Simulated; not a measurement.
**Zinc-blende CuI, electronic dielectric constant ε∞**

Reference value: 4.84 (measured, temperature not stated, square of the low-frequency refractive index; as tabulated in Li et al. (2018), arXiv:1803.04771).

Problem. What do LDA, PBE, PBEsol, r²SCAN give, and how far is each from the reference?

Solution. 
```tsv
level (code)	value	cell (Å³/atom)	difference (%)
LDA	6.82 ± 0.02	25.18	+41
PBE	6.37 ± 0.02	28.08	+32
PBEsol	6.70 ± 0.02	26.19	+38
r²SCAN	5.70 ± 0.01	27.31	+17.8
```

Of the ranked levels r²SCAN (+17.8 %) comes nearest. Among them LDA (+41 %) misses by most. No ranked level lands within 10 %. All 4 levels lie above the reference. A very large miss is first of all the level's own, though another phase or state, or a fault of the measured value, is possible (LDA).

The reference isn't brought to a static lattice, while the calculations are for one, so the differences are not the levels' errors alone.  A ± on a computed value is a rough bar: the spread of its extrapolation, a floor set from checks against published values, or a statistical error. Each level is taken at its own relaxed cell. Cutoffs differ between the levels. The program's density-functional and Hartree–Fock values are scalar-relativistic unless marked +SOC, with PAW data made under PBE.

Differences are worked out from the printed values.

The program is a quantum-chemistry and plane-wave code.
